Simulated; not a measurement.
# AlBH (quartet): correlated methods under varied settings at angle Al2–B1–H3 = 155.6°

What do other methods and options give for AlBH (quartet) at this geometry, and how long do they take?

Method: the settings change from run to run; program: unnamed code, Gaussian basis.

11 further runs of the same task are left out: 1 for a mislabelled method, 6 that didn't finish, 4 set aside as unsound or not needed.

## 1. What is computed

The geometry derives from a PBE0/def2-TZVP stationary point (not a proven minimum). One angle is set to the value named; bond lengths are kept.

3 atoms, charge 0, spin multiplicity 4.

Atoms are counted from 1 here; the program's logs count them from 0.

Bond lengths: B1–Al2 1.941 Å, B1–H3 1.185 Å. Angles: Al2–B1–H3 155.6°.

## 2. BCCD(T) on ROHF/def2-mTZVP

Input file in.yaml:

```yaml
crystal:
  periodic: [false, false, false]
  atoms:
    - {symbol: B, position_ang: [-0.220193, 0.000000, 0.246211]}
    - {symbol: Al, position_ang: [0.189946, 0.000000, -1.650758]}
    - {symbol: H, position_ang: [0.030248, 0.000000, 1.404547]}
basis:
  gaussian: {orbitals: def2-mTZVP}
magnetization: {spin_polarized: false, initial_magnetization: 3}
correlation: {method: bccd_t, electrons: all}
output: {forces: true}
```

The run is started by

```sh
$ dft run in.yaml --threads 1 --pin off --events-out ev --progress --plain --max-ram 2393MiB
```

Standard output, shortened:

```text
Functional definition: HF
  name "HF"
  cite "Fock, Z. Phys. 61, 126 (1930) doi:10.1007/BF01340294"
  parent pbe
[...]
402 factors; integrals over basis functions are off by at most 1.2e-3 eV
[...]
mean field -7267.07887125 eV, -267.0602227155 hartree, gradient 2.3e-6 eV, S^2 3.750000; 8 other end points of the search recorded, 0 dependent functions left out
[...]
determinant -7267.07887125 eV, -267.0602227155 hartree, with singles and doubles -7272.71186928 eV, -267.2672315749 hartree
determinant -7265.16072027 eV, -266.9897319672 hartree, with singles and doubles -7270.21440919 eV, -267.1754516095 hartree
determinant -7264.89480683 eV, -266.9799598284 hartree, with singles and doubles -7270.00274831 eV, -267.1676732156 hartree
determinant -7263.95205757 eV, -266.9453144322 hartree, with singles and doubles -7269.82438270 eV, -267.1611184002 hartree
determinant -7263.65577838 eV, -266.9344263726 hartree, with singles and doubles -7269.62531070 eV, -267.1538026391 hartree
reference -7267.07887125 eV, -267.0602227155 hartree; 11, 8 occupied and 33, 36 virtual orbitals, 402 factors
second order -4.92917729 eV of doubles, -0.04466724 eV of singles
cycle   1  -5.62813401 eV  change    4.9e-3 eV  update   1.0e-2
[...]
cycle  14  -5.62625177 eV  change   -2.1e-7 eV  update   3.8e-7
perturbative correction -0.19240044 eV, -0.0070705856 hartree
[...]
Total energy: -7272.89752346 eV, -267.2740542402 hartree
Atom 0 at    -0.220193     0.000000     0.246211 Å, force     0.442087    -0.000000     0.287333 eV/Å
Atom 1 at     0.189946     0.000000    -1.650758 Å, force    -0.127685     0.000000    -0.313150 eV/Å
Atom 2 at     0.030248     0.000000     1.404547 Å, force    -0.314402     0.000000     0.025817 eV/Å
Dipole moment:     0.131023     0.000000    -0.348955 e Å
```

Run time: 11 s. Hardware: 1 thread of Intel Xeon Platinum 8488C, shared host; peak memory 0.27 GiB.

From the report: correlation -5.8187 eV; largest double amplitude 0.08.

## 3. CASCI(3,4)/STO-3G

Edit in.yaml of step 2 so:

```diff
@@ -7,5 +7,4 @@
 basis:
-  gaussian: {orbitals: def2-mTZVP}
+  gaussian: {orbitals: STO-3G}
 magnetization: {spin_polarized: false, initial_magnetization: 3}
-correlation: {method: bccd_t, electrons: all}
-output: {forces: true}
+correlation: {active_space: {window: {electrons: 3, orbitals: 4}, fixed_orbitals: true}}
```

Launched as before.

Standard output:

```text
Functional definition: HF
  name "HF"
  cite "Fock, Z. Phys. 61, 126 (1930) doi:10.1007/BF01340294"
  parent pbe
  exchange = exact_x
  correlation = 0
168 factors; integrals over basis functions are off by at most 7.4e-5 eV
mean field evaluation 1: about -7175.3498 eV, gradient 1.3e1 eV
mean field evaluation 2: about -7175.3591 eV, gradient 1.2e1 eV
mean field evaluation 4: about -7176.7289 eV, gradient 2.6e0 eV
mean field evaluation 8: about -7176.8023 eV, gradient 1.3e-3 eV
mean field -7176.80188627 eV, -263.7426047092 hartree, gradient 1.6e-6 eV, S^2 3.750000; 0 other end points of the search recorded, 0 dependent functions left out
reference -7176.80188627 eV, -263.7426047092 hartree; 11, 8 occupied and 4, 7 virtual orbitals, 168 factors
state -7176.80188627 eV, -263.7426047092 hartree
Total energy: -7176.80188627 eV, -263.7426047092 hartree
```

Run time: 0.06 s. Hardware: 1 thread of Intel Xeon Platinum 8488C, shared host.

From the report: 3 determinants; active occupations 1.00, 1.00, 1.00, 0.00. With so small a space the active step adds no correlation: the energy is the mean field's.

## 4. CCSDT/cc-pVDZ

Input file in.yaml:

```yaml
crystal:
  periodic: [false, false, false]
  atoms:
    - {symbol: B, position_ang: [-0.220193, 0.000000, 0.246211]}
    - {symbol: Al, position_ang: [0.189946, 0.000000, -1.650758]}
    - {symbol: H, position_ang: [0.030248, 0.000000, 1.404547]}
basis:
  gaussian: {orbitals: cc-pVDZ, fitting: {mean_field: def2-universal-jkfit}}
magnetization: {spin_polarized: false, initial_magnetization: 3}
hamiltonian: {xc: {name: r2SCAN}}
correlation: {method: ccsdt, electrons: outside_noble_gas}
scf: {omitted_lower_state_checks: [cluster_reference]}
output: {forces: true}
```

The command is unchanged.

Standard output, shortened:

```text
Functional definition: r2SCAN
  name "r2SCAN"
  cite "Furness, Kaplan, Ning, Perdew & Sun, J. Phys. Chem. Lett. 11, 8208 (2020) doi:10.1021/acs.jpclett.0c02405"
  cite "Furness, Kaplan, Ning, Perdew & Sun, J. Phys. Chem. Lett. 11, 9248 (2020) doi:10.1021/acs.jpclett.0c03077"
  parent r2scan
[...]
221 factors; integrals over basis functions are off by at most 2.6e-1 eV
[...]
mean field -7283.97628377 eV, -267.6811911719 hartree, gradient 4.9e-6 eV, S^2 3.750000; 2 other end points of the search recorded, 0 dependent functions left out
6 core orbitals not correlated: weight in the atoms' cores, before any rotation towards them, 1.000 or more for the frozen orbitals, at most 0.000 for the correlated occupied ones
reference -7266.80967037 eV, -267.0503297657 hartree; 5, 2 occupied and 26, 29 virtual orbitals, 221 factors
second order -3.00976959 eV of doubles, -0.15595101 eV of singles
cycle   1  -3.53434976 eV  change   -3.7e-1 eV  update   7.2e-2
[...]
cycle  17  -3.89138718 eV  change    2.5e-7 eV  update   3.4e-7
[...]
Total energy: -7270.70105755 eV, -267.1933356067 hartree
Atom 0 at    -0.220193     0.000000     0.246211 Å, force     0.379376    -0.000000     0.230184 eV/Å
Atom 1 at     0.189946     0.000000    -1.650758 Å, force    -0.085295    -0.000000    -0.758911 eV/Å
Atom 2 at     0.030248     0.000000     1.404547 Å, force    -0.294081     0.000000     0.528727 eV/Å
Dipole moment:     0.112880     0.000000    -0.320638 e Å
Checks for a lower state left out: cluster_reference
```

Run time: 13 s. Hardware: 1 thread of Intel Xeon Platinum 8488C, shared host; peak memory 0.3 GiB.

From the report: correlation -3.8914 eV; T1 0.018; largest double amplitude 0.10. The orbitals are Kohn-Sham ones, so correlation energy and T1 don't compare with those on Hartree-Fock orbitals.

## 5. CCSDT(Q)/B/def2-mTZVP

Input file in.yaml:

```yaml
crystal:
  periodic: [false, false, false]
  atoms:
    - {symbol: B, position_ang: [-0.220193, 0.000000, 0.246211]}
    - {symbol: Al, position_ang: [0.189946, 0.000000, -1.650758]}
    - {symbol: H, position_ang: [0.030248, 0.000000, 1.404547]}
basis:
  gaussian: {orbitals: def2-mTZVP}
magnetization: {spin_polarized: false, initial_magnetization: 3}
hamiltonian: {xc: {name: r2SCAN}}
correlation: {method: ccsdt_q_b, electrons: outside_noble_gas}
accuracy: high
```

Launched as before.

Standard output, shortened:

```text
Functional definition: r2SCAN
  name "r2SCAN"
  cite "Furness, Kaplan, Ning, Perdew & Sun, J. Phys. Chem. Lett. 11, 8208 (2020) doi:10.1021/acs.jpclett.0c02405"
  cite "Furness, Kaplan, Ning, Perdew & Sun, J. Phys. Chem. Lett. 11, 9248 (2020) doi:10.1021/acs.jpclett.0c03077"
  parent r2scan
[...]
780 factors; integrals over basis functions are off by at most 3.7e-9 eV
[...]
mean field -7284.15023875 eV, -267.6875838998 hartree, gradient 2.8e-8 eV, S^2 3.750000; 2 other end points of the search recorded, 0 dependent functions left out
[...]
6 core orbitals not correlated: weight in the atoms' cores, before any rotation towards them, 1.000 or more for the frozen orbitals, at most 0.000 for the correlated occupied ones
reference -7266.83634041 eV, -267.0513098715 hartree; 5, 2 occupied and 33, 36 virtual orbitals, 780 factors
second order -2.75130523 eV of doubles, -0.16590034 eV of singles
cycle   1  -3.17591424 eV  change   -2.6e-1 eV  update   6.9e-2
[...]
cycle  28  -3.52496003 eV  change   6.1e-11 eV  update  4.4e-10
perturbative correction -0.01027631 eV, -0.0003776473 hartree
Total energy: -7270.37157675 eV, -267.1812274107 hartree
```

Wall time 14 s (1 thread of Intel Xeon Platinum 8488C, shared host); peak memory 0.27 GiB.

From the report: correlation -3.5352 eV; T1 0.018; largest double amplitude 0.09. The orbitals are Kohn-Sham ones, so correlation energy and T1 don't compare with those on Hartree-Fock orbitals.

## 6. CCSDT/6-31G

Input file in.yaml:

```yaml
crystal:
  periodic: [false, false, false]
  atoms:
    - {symbol: B, position_ang: [-0.220193, 0.000000, 0.246211]}
    - {symbol: Al, position_ang: [0.189946, 0.000000, -1.650758]}
    - {symbol: H, position_ang: [0.030248, 0.000000, 1.404547]}
basis:
  gaussian: {orbitals: 6-31G, point_charges: [{charge: 1.00, position_ang: [4.623, -0.097, -0.615]}]}
magnetization: {spin_polarized: false, initial_magnetization: 3}
hamiltonian: {xc: {name: PBE0}}
correlation: {method: ccsdt, electrons: all}
scf: {lower_state_search: light}
output: {forces: true}
```

Same command.

Standard output, shortened:

```text
Functional definition: PBE0
  name "PBE0"
  cite "Adamo & Barone, J. Chem. Phys. 110, 6158 (1999) doi:10.1063/1.478522"
  cite "Perdew, Burke & Ernzerhof, Phys. Rev. Lett. 77, 3865 (1996) doi:10.1103/PhysRevLett.77.3865"
  parent pbe
[...]
496 factors; integrals over basis functions are off by at most 1.7e-7 eV
[...]
mean field -7280.34594560 eV, -267.5477787052 hartree, gradient 3.4e-6 eV, S^2 3.750000; 0 other end points of the search recorded, 0 dependent functions left out
[...]
reference -7265.96906517 eV, -267.0194380941 hartree; 11, 8 occupied and 13, 16 virtual orbitals, 496 factors
second order -2.05562993 eV of doubles, -0.16692816 eV of singles
cycle   1  -2.50293579 eV  change   -2.8e-1 eV  update   6.3e-2
[...]
cycle  15  -2.76759831 eV  change    7.3e-7 eV  update   5.9e-7
[...]
Total energy: -7268.73666348 eV, -267.1211454562 hartree
Atom 0 at    -0.220193     0.000000     0.246211 Å, force     0.462084    -0.005818     0.796007 eV/Å
Atom 1 at     0.189946     0.000000    -1.650758 Å, force    -0.055842     0.002679    -1.218080 eV/Å
Atom 2 at     0.030248     0.000000     1.404547 Å, force    -0.348067     0.002320     0.390125 eV/Å
Dipole moment:    -0.147012     0.005010    -0.215498 e Å
```

Run time: 26 s. Hardware: 1 thread of Intel Xeon Platinum 8488C, shared host; peak memory 0.67 GiB.

From the report: correlation -2.7676 eV; T1 0.012; largest double amplitude 0.11. The orbitals are Kohn-Sham ones, so correlation energy and T1 don't compare with those on Hartree-Fock orbitals.

## 7. The runs in one table

```tsv
level	correlated	functions	energy (eV)	time
BCCD(T) on ROHF/def2-mTZVP	all	44	-7272.8975	11 s
CASCI(3,4)/STO-3G		15	-7176.8019	0.06 s
CCSDT/cc-pVDZ (on r2SCAN orbitals)	outside noble gas	37	-7270.7011	13 s
CCSDT(Q)/B/def2-mTZVP (on r2SCAN orbitals)	outside noble gas	44	-7270.3716	14 s
CCSDT/6-31G (beside a point charge, on PBE0 orbitals)	all	24	-7268.7367	26 s
```

## 8. Results

| quantity | value |
| --- | --- |
| runs | 5 |
| quickest | CASCI(3,4)/STO-3G, 0.06 s |
| slowest | CCSDT/6-31G (beside a point charge, on PBE0 orbitals), 26 s |

Total energies in different bases, with other cores or another treatment of relativity can't be set against each other. CCSDT/6-31G (beside a point charge, on PBE0 orbitals) took 426 times as long as CASCI(3,4)/STO-3G; the jobs differ in more than the method.
